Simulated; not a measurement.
# AlHO (singlet): wB97M-V, B2PLYP, RKS PBE0 over a scan of the scale of all distances, 6-31G, part 2 of 3

Gaussian basis; 6-31G, all electrons in the functionals, frozen cores in the correlation of double hybrids and RPA.

## 8. wB97M-V, 2.014

File in.yaml:

```yaml
crystal:
  periodic: [false, false, false]
  atoms:
    - {symbol: Al, position_ang: [0.000000, 0.000000, 0.017061]}
    - {symbol: O, position_ang: [0.000000, 0.000000, -3.192748]}
    - {symbol: H, position_ang: [0.000000, 0.000000, 3.175687]}
basis:
  gaussian: {orbitals: 6-31G}
magnetization: {spin_polarized: true, initial_magnetization: 0}
hamiltonian: {xc: {name: wB97M-V}}
output: {forces: true, orbitals: {seedname: orbitals}}
```

Run with:

```bash
dft run in.yaml --threads 1 --pin off --events-out ev --progress --plain --max-ram 2393MiB
```

The log of the run:

```text
Functional definition: wB97M-V
  name "wB97M-V"
  cite "Mardirossian & Head-Gordon, J. Chem. Phys. 144, 214110 (2016) doi:10.1063/1.4952647"
  cite "Becke, J. Chem. Phys. 107, 8554 (1997) doi:10.1063/1.475007"
  cite "Vydrov & Van Voorhis, J. Chem. Phys. 133, 244103 (2010) doi:10.1063/1.3521275"
  # Of w^i u^j: cxij and so on, Table III.
  parameter omega = 0.3/bohr
  parameter cx = 0.15
  parameter cx01 = 1.007
  parameter cx10 = 0.259
  parameter css00 = 0.443
  parameter css04 = -1.437
  parameter css10 = -4.535
  parameter css20 = -3.390
  parameter css43 = 4.278
  parameter cos00 = 1.000
  parameter cos10 = 1.358
  parameter cos20 = 2.924
  parameter cos21 = -8.812
  parameter cos60 = -1.390
  parameter cos61 = 9.142
  parameter b = 6.0
  parameter c = 0.01
  gx(w, u) = 1 - cx + cx01*u + cx10*w
  gss(w, u) = css00 + css04*u^4 + css10*w + css20*w^2 + css43*w^4*u^3
  gos(w, u) = cos00 + cos10*w + (cos20 + cos21*u)*w^2 + (cos60 + cos61*u)*w^6
  exchange = spin_sum(e_x_unif_sr(omega)*gx(b97_w, b97_u_x)) + cx*exact_x_sr(omega) + exact_x_lr(omega)
  correlation = spin_sum(e_c_pw_mod_same_spin*gss(b97_w, b97_u_same))
      + integral(e_c_pw_mod_opposite_spin*gos(b97_w_opposite, b97_u_opposite)) + vv10(b, c)
245 factors; integrals over basis functions are off by at most 3.6e-4 eV
121 factors; integrals over basis functions are off by at most 9.4e-6 eV
mean field evaluation 1: about -8617.1887 eV, gradient 5.7e1 eV
mean field evaluation 2: about -8264.1246 eV, gradient 9.6e1 eV
mean field evaluation 4: about -8629.4916 eV, gradient 4.6e1 eV
mean field evaluation 8: about -8639.0510 eV, gradient 2.9e1 eV
mean field evaluation 16: about -8649.0169 eV, gradient 1.2e0 eV
mean field evaluation 32: about -8650.2613 eV, gradient 7.7e-5 eV
mean field evaluation 64: about -8650.2613 eV, gradient 4.9e-4 eV
mean field evaluation 96: about -8650.2263 eV, gradient 8.7e-1 eV
mean field evaluation 128: about -8648.5461 eV, gradient 1.5e1 eV
mean field -8650.26130599 eV, -317.8912396374 hartree, gradient 6.1e-7 eV, S^2 1.313891; 9 other end points of the search recorded, 0 dependent functions left out
the calculation of the forces begins
reference -8650.26134785 eV, -317.8912411759 hartree; 11, 11 occupied and 13, 13 virtual orbitals, 245 factors
Total energy: -8650.26134785 eV, -317.8912411759 hartree
Atom 0 at     0.000000     0.000000     0.017061 Å, force     0.000000     0.000000    -1.728457 eV/Å
Atom 1 at     0.000000     0.000000    -3.192748 Å, force    -0.000000    -0.000000     1.513150 eV/Å
Atom 2 at     0.000000     0.000000     3.175687 Å, force    -0.000000     0.000000     0.215308 eV/Å
Dipole moment:    -0.000000    -0.000000     1.308793 e Å
```

Run time: 45 s. Hardware: 1 thread of Arm Neoverse N1, shared host.

From the report: ⟨S²⟩ of the determinant 1.314 (pure singlet: 0.00). The determinant is far from a pure spin state, so its energy mixes those of several spin states (harmless only where they are near-degenerate, as at dissociation).

From 1.000: +6.347 eV.

## 9. wB97M-V, 2.410

File in.yaml:

```yaml
crystal:
  periodic: [false, false, false]
  atoms:
    - {symbol: Al, position_ang: [0.000000, 0.000000, 0.020415]}
    - {symbol: O, position_ang: [0.000000, 0.000000, -3.820518]}
    - {symbol: H, position_ang: [0.000000, 0.000000, 3.800102]}
basis:
  gaussian: {orbitals: 6-31G}
magnetization: {spin_polarized: true, initial_magnetization: 0}
hamiltonian: {xc: {name: wB97M-V}}
output: {forces: true, orbitals: {seedname: orbitals}}
```

The command is unchanged.

The log of the run:

```text
Functional definition: wB97M-V
  name "wB97M-V"
  cite "Mardirossian & Head-Gordon, J. Chem. Phys. 144, 214110 (2016) doi:10.1063/1.4952647"
  cite "Becke, J. Chem. Phys. 107, 8554 (1997) doi:10.1063/1.475007"
  cite "Vydrov & Van Voorhis, J. Chem. Phys. 133, 244103 (2010) doi:10.1063/1.3521275"
  # Of w^i u^j: cxij and so on, Table III.
  parameter omega = 0.3/bohr
  parameter cx = 0.15
  parameter cx01 = 1.007
  parameter cx10 = 0.259
  parameter css00 = 0.443
  parameter css04 = -1.437
  parameter css10 = -4.535
  parameter css20 = -3.390
  parameter css43 = 4.278
  parameter cos00 = 1.000
  parameter cos10 = 1.358
  parameter cos20 = 2.924
  parameter cos21 = -8.812
  parameter cos60 = -1.390
  parameter cos61 = 9.142
  parameter b = 6.0
  parameter c = 0.01
  gx(w, u) = 1 - cx + cx01*u + cx10*w
  gss(w, u) = css00 + css04*u^4 + css10*w + css20*w^2 + css43*w^4*u^3
  gos(w, u) = cos00 + cos10*w + (cos20 + cos21*u)*w^2 + (cos60 + cos61*u)*w^6
  exchange = spin_sum(e_x_unif_sr(omega)*gx(b97_w, b97_u_x)) + cx*exact_x_sr(omega) + exact_x_lr(omega)
  correlation = spin_sum(e_c_pw_mod_same_spin*gss(b97_w, b97_u_same))
      + integral(e_c_pw_mod_opposite_spin*gos(b97_w_opposite, b97_u_opposite)) + vv10(b, c)
246 factors; integrals over basis functions are off by at most 3.1e-4 eV
121 factors; integrals over basis functions are off by at most 1.6e-5 eV
mean field evaluation 1: about -8613.8409 eV, gradient 5.7e1 eV
mean field evaluation 2: about -8233.1157 eV, gradient 5.7e1 eV
mean field evaluation 4: about -8598.8493 eV, gradient 8.5e1 eV
mean field evaluation 8: about -8646.7891 eV, gradient 2.3e-1 eV
mean field evaluation 16: about -8647.0326 eV, gradient 1.5e0 eV
mean field evaluation 32: about -8649.2122 eV, gradient 1.6e-4 eV
mean field evaluation 64: about -8649.0680 eV, gradient 6.7e-1 eV
mean field evaluation 96: about -8649.0922 eV, gradient 1.3e0 eV
mean field evaluation 128: about -8649.1823 eV, gradient 1.6e0 eV
mean field -8649.75584622 eV, -317.8726643335 hartree, gradient 2.4e-6 eV, S^2 1.712670; 17 other end points of the search recorded, 0 dependent functions left out
the calculation of the forces begins
reference -8649.75588577 eV, -317.8726657870 hartree; 11, 11 occupied and 13, 13 virtual orbitals, 246 factors
Total energy: -8649.75588577 eV, -317.8726657870 hartree
Atom 0 at     0.000000     0.000000     0.020415 Å, force    -0.000000    -0.000000    -0.720378 eV/Å
Atom 1 at     0.000000     0.000000    -3.820518 Å, force     0.000000     0.000000     0.607537 eV/Å
Atom 2 at     0.000000     0.000000     3.800102 Å, force     0.000000     0.000000     0.112841 eV/Å
Dipole moment:    -0.000000     0.000000     0.886536 e Å
```

Wall time 63 s (1 thread of Arm Neoverse N1, shared host).

From the report: ⟨S²⟩ of the determinant 1.713 (pure singlet: 0.00). The determinant is far from a pure spin state, so its energy mixes those of several spin states (harmless only where they are near-degenerate, as at dissociation).

From 1.000: +6.853 eV.

## 10. B2PLYP, 0.871

File in.yaml:

```yaml
crystal:
  periodic: [false, false, false]
  atoms:
    - {symbol: Al, position_ang: [0.000000, 0.000000, 0.007378]}
    - {symbol: O, position_ang: [0.000000, 0.000000, -1.380776]}
    - {symbol: H, position_ang: [0.000000, 0.000000, 1.373398]}
basis:
  gaussian: {orbitals: 6-31G}
hamiltonian: {xc: {name: B2PLYP}}
correlation: {electrons: outside_noble_gas}
```

The command is unchanged.

The log of the run, cut to the lines that bear on the results:

```text
Functional definition: B2PLYP
  name "B2PLYP"
  cite "Grimme, J. Chem. Phys. 124, 034108 (2006) doi:10.1063/1.2148954"
  cite "Becke, Phys. Rev. A 38, 3098 (1988) doi:10.1103/PhysRevA.38.3098"
  cite "Lee, Yang & Parr, Phys. Rev. B 37, 785 (1988) doi:10.1103/PhysRevB.37.785"
[...]
250 factors; integrals over basis functions are off by at most 1.0e-4 eV
[...]
mean field -8647.85123722 eV, -317.8026712436 hartree, gradient 1.8e-6 eV, S^2 0.000000; 0 other end points of the search recorded, 0 dependent functions left out
6 core orbitals not correlated: weight in the atoms' cores, before any rotation towards them, 0.999 or more for the frozen orbitals, at most 0.001 for the correlated occupied ones
reference -8647.85136558 eV, -317.8026759608 hartree; 5, 5 occupied and 13, 13 virtual orbitals, 250 factors
second order -6.47036104 eV of doubles, -0.00000000 eV of singles
Total energy: -8649.59836306 eV, -317.8668769341 hartree
```

It took 0.9 s on 1 thread of Arm Neoverse N1, shared host.

## 11. B2PLYP, 1.000

File in.yaml:

```yaml
crystal:
  periodic: [false, false, false]
  atoms:
    - {symbol: Al, position_ang: [0.000000, 0.000000, 0.008471]}
    - {symbol: O, position_ang: [0.000000, 0.000000, -1.585277]}
    - {symbol: H, position_ang: [0.000000, 0.000000, 1.576806]}
basis:
  gaussian: {orbitals: 6-31G}
hamiltonian: {xc: {name: B2PLYP}}
correlation: {electrons: outside_noble_gas}
```

The command is unchanged.

The log of the run, cut to the lines that bear on the results:

```text
Functional definition: B2PLYP
  name "B2PLYP"
  cite "Grimme, J. Chem. Phys. 124, 034108 (2006) doi:10.1063/1.2148954"
  cite "Becke, Phys. Rev. A 38, 3098 (1988) doi:10.1103/PhysRevA.38.3098"
  cite "Lee, Yang & Parr, Phys. Rev. B 37, 785 (1988) doi:10.1103/PhysRevB.37.785"
[...]
248 factors; integrals over basis functions are off by at most 1.1e-4 eV
[...]
mean field -8650.21912138 eV, -317.8896893815 hartree, gradient 7.5e-6 eV, S^2 0.000000; 0 other end points of the search recorded, 0 dependent functions left out
6 core orbitals not correlated: weight in the atoms' cores, before any rotation towards them, 1.000 or more for the frozen orbitals, at most 0.000 for the correlated occupied ones
reference -8650.21924819 eV, -317.8896940419 hartree; 5, 5 occupied and 13, 13 virtual orbitals, 248 factors
second order -7.51029292 eV of doubles, -0.00000000 eV of singles
Total energy: -8652.24702728 eV, -317.9642135489 hartree
```

Run time: 0.96 s. Hardware: 1 thread of Arm Neoverse N1, shared host.

## 12. B2PLYP, 1.127

File in.yaml:

```yaml
crystal:
  periodic: [false, false, false]
  atoms:
    - {symbol: Al, position_ang: [0.000000, 0.000000, 0.009547]}
    - {symbol: O, position_ang: [0.000000, 0.000000, -1.786607]}
    - {symbol: H, position_ang: [0.000000, 0.000000, 1.777060]}
basis:
  gaussian: {orbitals: 6-31G}
magnetization: {spin_polarized: true, initial_magnetization: 0}
hamiltonian: {xc: {name: B2PLYP}}
correlation: {electrons: outside_noble_gas}
```

Same command.

The log of the run, cut to the lines that bear on the results:

```text
Functional definition: B2PLYP
  name "B2PLYP"
  cite "Grimme, J. Chem. Phys. 124, 034108 (2006) doi:10.1063/1.2148954"
  cite "Becke, Phys. Rev. A 38, 3098 (1988) doi:10.1103/PhysRevA.38.3098"
  cite "Lee, Yang & Parr, Phys. Rev. B 37, 785 (1988) doi:10.1103/PhysRevB.37.785"
[...]
245 factors; integrals over basis functions are off by at most 1.2e-4 eV
[...]
mean field -8649.66062981 eV, -317.8691651949 hartree, gradient 6.6e-6 eV, S^2 0.000000; 4 other end points of the search recorded, 0 dependent functions left out
6 core orbitals not correlated: weight in the atoms' cores, before any rotation towards them, 1.000 or more for the frozen orbitals, at most 0.000 for the correlated occupied ones
reference -8649.66075425 eV, -317.8691697682 hartree; 5, 5 occupied and 13, 13 virtual orbitals, 245 factors
second order -8.56785478 eV of doubles, -0.00000000 eV of singles
Total energy: -8651.97407504 eV, -317.9541827392 hartree
```

Run time: 2 s. Hardware: 1 thread of Arm Neoverse N1, shared host.

From the report: ⟨S²⟩ of the determinant 0.000 (pure singlet: 0.00).

From 1.000: +0.273 eV.

## 13. B2PLYP, 1.283

File in.yaml:

```yaml
crystal:
  periodic: [false, false, false]
  atoms:
    - {symbol: Al, position_ang: [0.000000, 0.000000, 0.010868]}
    - {symbol: O, position_ang: [0.000000, 0.000000, -2.033910]}
    - {symbol: H, position_ang: [0.000000, 0.000000, 2.023042]}
basis:
  gaussian: {orbitals: 6-31G}
magnetization: {spin_polarized: true, initial_magnetization: 0}
hamiltonian: {xc: {name: B2PLYP}}
correlation: {electrons: outside_noble_gas}
```

Launched as before.

The log of the run, cut to the lines that bear on the results:

```text
Functional definition: B2PLYP
  name "B2PLYP"
  cite "Grimme, J. Chem. Phys. 124, 034108 (2006) doi:10.1063/1.2148954"
  cite "Becke, Phys. Rev. A 38, 3098 (1988) doi:10.1103/PhysRevA.38.3098"
  cite "Lee, Yang & Parr, Phys. Rev. B 37, 785 (1988) doi:10.1103/PhysRevB.37.785"
[...]
245 factors; integrals over basis functions are off by at most 1.6e-4 eV
[...]
mean field -8647.94755992 eV, -317.8062110378 hartree, gradient 3.0e-6 eV, S^2 0.632952; 8 other end points of the search recorded, 0 dependent functions left out
6 core orbitals not correlated: weight in the atoms' cores, before any rotation towards them, 1.000 or more for the frozen orbitals, at most 0.000 for the correlated occupied ones
reference -8647.94768534 eV, -317.8062156468 hartree; 5, 5 occupied and 13, 13 virtual orbitals, 245 factors
second order -6.22604072 eV of doubles, -0.00000000 eV of singles
Total energy: -8649.62871634 eV, -317.8679923964 hartree
```

Run time: 6.5 s. Hardware: 1 thread of Arm Neoverse N1, shared host.

From the report: ⟨S²⟩ of the determinant 0.633 (pure singlet: 0.00). The determinant is far from a pure spin state, so its energy mixes those of several spin states (harmless only where they are near-degenerate, as at dissociation).

From 1.000: +2.618 eV.

## 14. B2PLYP, 1.478

File in.yaml:

```yaml
crystal:
  periodic: [false, false, false]
  atoms:
    - {symbol: Al, position_ang: [0.000000, 0.000000, 0.012520]}
    - {symbol: O, position_ang: [0.000000, 0.000000, -2.343039]}
    - {symbol: H, position_ang: [0.000000, 0.000000, 2.330519]}
basis:
  gaussian: {orbitals: 6-31G}
magnetization: {spin_polarized: true, initial_magnetization: 0}
hamiltonian: {xc: {name: B2PLYP}}
correlation: {electrons: outside_noble_gas}
```

The command is unchanged.

The log of the run, cut to the lines that bear on the results:

```text
Functional definition: B2PLYP
  name "B2PLYP"
  cite "Grimme, J. Chem. Phys. 124, 034108 (2006) doi:10.1063/1.2148954"
  cite "Becke, Phys. Rev. A 38, 3098 (1988) doi:10.1103/PhysRevA.38.3098"
  cite "Lee, Yang & Parr, Phys. Rev. B 37, 785 (1988) doi:10.1103/PhysRevB.37.785"
[...]
245 factors; integrals over basis functions are off by at most 2.0e-4 eV
[...]
mean field -8646.81913494 eV, -317.7647421844 hartree, gradient 1.7e-6 eV, S^2 1.031401; 8 other end points of the search recorded, 0 dependent functions left out
6 core orbitals not correlated: weight in the atoms' cores, before any rotation towards them, 1.000 or more for the frozen orbitals, at most 0.000 for the correlated occupied ones
reference -8646.81925885 eV, -317.7647467381 hartree; 5, 5 occupied and 13, 13 virtual orbitals, 245 factors
second order -4.61499034 eV of doubles, -0.00000000 eV of singles
Total energy: -8648.06530624 eV, -317.8105381351 hartree
```

Wall time 5.5 s (1 thread of Arm Neoverse N1, shared host).

From the report: ⟨S²⟩ of the determinant 1.031 (pure singlet: 0.00). The determinant is far from a pure spin state, so its energy mixes those of several spin states (harmless only where they are near-degenerate, as at dissociation).

From 1.000: +4.182 eV.

## 15. B2PLYP, 1.768

File in.yaml:

```yaml
crystal:
  periodic: [false, false, false]
  atoms:
    - {symbol: Al, position_ang: [0.000000, 0.000000, 0.014977]}
    - {symbol: O, position_ang: [0.000000, 0.000000, -2.802770]}
    - {symbol: H, position_ang: [0.000000, 0.000000, 2.787793]}
basis:
  gaussian: {orbitals: 6-31G}
magnetization: {spin_polarized: true, initial_magnetization: 0}
hamiltonian: {xc: {name: B2PLYP}}
correlation: {electrons: outside_noble_gas}
```

Launched as before.

The log of the run, cut to the lines that bear on the results:

```text
Functional definition: B2PLYP
  name "B2PLYP"
  cite "Grimme, J. Chem. Phys. 124, 034108 (2006) doi:10.1063/1.2148954"
  cite "Becke, Phys. Rev. A 38, 3098 (1988) doi:10.1103/PhysRevA.38.3098"
  cite "Lee, Yang & Parr, Phys. Rev. B 37, 785 (1988) doi:10.1103/PhysRevB.37.785"
[...]
245 factors; integrals over basis functions are off by at most 2.4e-4 eV
[...]
mean field -8645.48830522 eV, -317.7158350945 hartree, gradient 2.5e-6 eV, S^2 1.153210; 13 other end points of the search recorded, 0 dependent functions left out
6 core orbitals not correlated: weight in the atoms' cores, before any rotation towards them, 1.000 or more for the frozen orbitals, at most 0.000 for the correlated occupied ones
reference -8645.48843709 eV, -317.7158399404 hartree; 5, 5 occupied and 13, 13 virtual orbitals, 245 factors
second order -4.28421391 eV of doubles, -0.00000000 eV of singles
Total energy: -8646.64517484 eV, -317.7583492689 hartree
```

Wall time 7 s (1 thread of Arm Neoverse N1, shared host).

From the report: ⟨S²⟩ of the determinant 1.153 (pure singlet: 0.00). The determinant is far from a pure spin state, so its energy mixes those of several spin states (harmless only where they are near-degenerate, as at dissociation).

From 1.000: +5.602 eV.

(Part 2 of 3 ends here.)
